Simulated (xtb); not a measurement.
xtb input (GFN1-xTB):

```bash
xtb mol.xyz --gfn 1 --sp --chrg 0 --uhf 1
```
mol.xyz:
```
12

N      0.00050850     0.05505915     0.21829074
C      0.00176132     1.42665324     0.07760598
C      1.21886028    -0.65170039    -0.11593847
C     -1.22078552    -0.64895999    -0.11094661
H      0.93451484     1.93798604     0.26489020
H     -0.92906689     1.94007936     0.26870335
H      1.36171805    -0.73955939    -1.20323368
H      1.19291628    -1.65514888     0.31148623
H      2.07484105    -0.12021475     0.29928959
H     -1.36828861    -0.73649284    -1.19764770
H     -2.07386374    -0.11555460     0.30777843
H     -1.19534696    -1.65246620     0.31637296
```

Output:

```
-----------------------------------------------------------
     |                   =====================                   |
     |                           x T B                           |
     |                   =====================                   |
     |                         S. Grimme                         |
     |          Mulliken Center for Theoretical Chemistry        |
     |                    University of Bonn                     |
      -----------------------------------------------------------

   xtb is free software: you can redistribute it and/or modify it under
   the terms of the GNU Lesser General Public License as published by
   the Free Software Foundation, either version 3 of the License, or
   (at your option) any later version.

   xtb is distributed in the hope that it will be useful,
   but WITHOUT ANY WARRANTY; without even the implied warranty of
   MERCHANTABILITY or FITNESS FOR A PARTICULAR PURPOSE.  See the
   GNU Lesser General Public License for more details.

   Cite this work as:
   * C. Bannwarth, E. Caldeweyher, S. Ehlert, A. Hansen, P. Pracht,
     J. Seibert, S. Spicher, S. Grimme, WIREs Comput. Mol. Sci., 2020, 11,
     e01493. DOI: 10.1002/wcms.1493

   for GFN2-xTB:
   * C. Bannwarth, S. Ehlert and S. Grimme., J. Chem. Theory Comput., 2019,
     15, 1652-1671. DOI: 10.1021/acs.jctc.8b01176
   for GFN1-xTB:
   * S. Grimme, C. Bannwarth, P. Shushkov, J. Chem. Theory Comput., 2017,
     13, 1989-2009. DOI: 10.1021/acs.jctc.7b00118
   for GFN0-xTB:
   * P. Pracht, E. Caldeweyher, S. Ehlert, S. Grimme, ChemRxiv, 2019, preprint.
     DOI: 10.26434/chemrxiv.8326202.v1
   for GFN-FF:
   * S. Spicher and S. Grimme, Angew. Chem. Int. Ed., 2020, 59, 15665-15673.
     DOI: 10.1002/anie.202004239

   for ALPB and GBSA implicit solvation:
   * S. Ehlert, M. Stahn, S. Spicher, S. Grimme, J. Chem. Theory Comput.,
     2021, 17, 4250-4261. DOI: 10.1021/acs.jctc.1c00471

   for ddCOSMO and CPCM-X implicit solvation:
   * M. Stahn, S. Ehlert, S. Grimme, J. Phys. Chem. A,
     2023, XX, XXXX-XXXX. DOI: 10.1021/acs.jpca.3c04382

   for DFT-D4:
   * E. Caldeweyher, C. Bannwarth and S. Grimme, J. Chem. Phys., 2017,
     147, 034112. DOI: 10.1063/1.4993215
   * E. Caldeweyher, S. Ehlert, A. Hansen, H. Neugebauer, S. Spicher,
     C. Bannwarth and S. Grimme, J. Chem. Phys., 2019, 150, 154122.
     DOI: 10.1063/1.5090222
   * E. Caldeweyher, J.-M. Mewes, S. Ehlert and S. Grimme, Phys. Chem. Chem. Phys.
     2020, 22, 8499-8512. DOI: 10.1039/D0CP00502A

   for sTDA-xTB:
   * S. Grimme and C. Bannwarth, J. Chem. Phys., 2016, 145, 054103.
     DOI: 10.1063/1.4959605

   in the mass-spec context:
   * V. Asgeirsson, C. Bauer and S. Grimme, Chem. Sci., 2017, 8, 4879.
[...]
 iterations                     ...        0 min,  0.003 sec ( 24.051%)
 molecular gradient             ...        0 min,  0.004 sec ( 38.744%)
 printout                       ...        0 min,  0.000 sec (  2.013%)

         :::::::::::::::::::::::::::::::::::::::::::::::::::::
         ::                     SUMMARY                     ::
         :::::::::::::::::::::::::::::::::::::::::::::::::::::
         :: total energy             -13.762269252151 Eh    ::
         :: gradient norm              0.021251439056 Eh/a0 ::
         :: HOMO-LUMO gap              4.022450014190 eV    ::
         ::.................................................::
         :: SCC energy               -13.930552321365 Eh    ::
         :: -> electrostatic           0.009904415016 Eh    ::
         :: repulsion energy           0.171625277110 Eh    ::
         :: dispersion energy         -0.003342207896 Eh    ::
         :: halogen bond corr.         0.000000000000 Eh    ::
         :: add. restraining           0.000000000000 Eh    ::
         :: total charge               0.000000000000 e     ::
         :::::::::::::::::::::::::::::::::::::::::::::::::::::

           -------------------------------------------------
          |                Property Printout                |
           -------------------------------------------------

    * Orbital Energies and Occupations

         #    Occupation            Energy/Eh            Energy/eV
      -------------------------------------------------------------
         1        2.0000           -0.7645517             -20.8045
         2        2.0000           -0.6455576             -17.5665
         3        2.0000           -0.6318334             -17.1931
         4        2.0000           -0.5886384             -16.0177
         5        2.0000           -0.5561061             -15.1324
         6        2.0000           -0.5539415             -15.0735
         7        2.0000           -0.5411648             -14.7258
         8        2.0000           -0.5190892             -14.1251
         9        2.0000           -0.4999905             -13.6054
        10        2.0000           -0.4937441             -13.4355
        11        2.0000           -0.4776504             -12.9975
        12        2.0000           -0.4272969             -11.6273
        13        1.0000           -0.2820597              -7.6752 (HOMO)
        14                         -0.1342374              -3.6528 (LUMO)
        15                         -0.1329174              -3.6169
        16                         -0.0934600              -2.5432
        17                         -0.0844098              -2.2969
Note: The following floating-point exceptions are signalling: IEEE_DENORMAL
normal termination of xtb
        18                         -0.0657513              -1.7892
        19                         -0.0612048              -1.6655
        20                         -0.0542683              -1.4767
        21                         -0.0226665              -0.6168
        22                          0.0806481               2.1945
        23                          0.1158864               3.1534
        24                          0.2140174               5.8237
       ...                                ...                  ...
        32                          0.4443832              12.0923
      -------------------------------------------------------------
                  HL-Gap            0.1478223 Eh            4.0225 eV
             Fermi-level           -0.2814134 Eh           -7.6576 eV

  Mulliken/CM5 charges         n(s)   n(p)   n(d)
     1N    -0.22187 -0.50390   1.455  3.767  0.000
     2C    -0.08276 -0.11660   1.004  3.079  0.000
     3C     0.05478 -0.03302   0.983  2.962  0.000
     4C     0.05478 -0.03302   0.983  2.962  0.000
     5H     0.01405  0.07653   0.986  0.000  0.000
     6H     0.01405  0.07653   0.986  0.000  0.000
     7H     0.02396  0.08354   0.976  0.000  0.000
     8H     0.02433  0.08597   0.976  0.000  0.000
     9H     0.03520  0.09723   0.965  0.000  0.000
    10H     0.02396  0.08354   0.976  0.000  0.000
    11H     0.03520  0.09723   0.965  0.000  0.000
    12H     0.02433  0.08597   0.976  0.000  0.000

Wiberg/Mayer (AO) data.
largest (>0.10) Wiberg bond orders for each atom

 ---------------------------------------------------------------------------
     #   Z sym  total        # sym  WBO       # sym  WBO       # sym  WBO
 ---------------------------------------------------------------------------
     1   7 N    3.293 --     2 C    1.314     4 C    0.974     3 C    0.974
     2   6 C    3.382 --     1 N    1.314     5 H    0.987     6 H    0.987
     3   6 C    3.973 --     8 H    0.987     9 H    0.985     7 H    0.977
                             1 N    0.974
     4   6 C    3.973 --    12 H    0.987    11 H    0.985    10 H    0.977
                             1 N    0.974
     5   1 H    1.007 --     2 C    0.987
     6   1 H    1.007 --     2 C    0.987
     7   1 H    1.006 --     3 C    0.977
     8   1 H    1.011 --     3 C    0.987
     9   1 H    1.011 --     3 C    0.985
    10   1 H    1.006 --     4 C    0.977
    11   1 H    1.011 --     4 C    0.985
    12   1 H    1.011 --     4 C    0.987
 ---------------------------------------------------------------------------

Topologies differ in total number of bonds
Writing topology from bond orders to xtbtopo.mol

 dipole moment from electron density (au)
     X       Y       Z
  -0.0009  -0.6104  -0.1203  total (Debye):    1.581

           -------------------------------------------------
          | TOTAL ENERGY              -13.762269252151 Eh   |
          | GRADIENT NORM               0.021251439056 Eh/α |
          | HOMO-LUMO GAP               4.022450014190 eV   |
           -------------------------------------------------

------------------------------------------------------------------------
------------------------------------------------------------------------
 total:
 SCF:
```
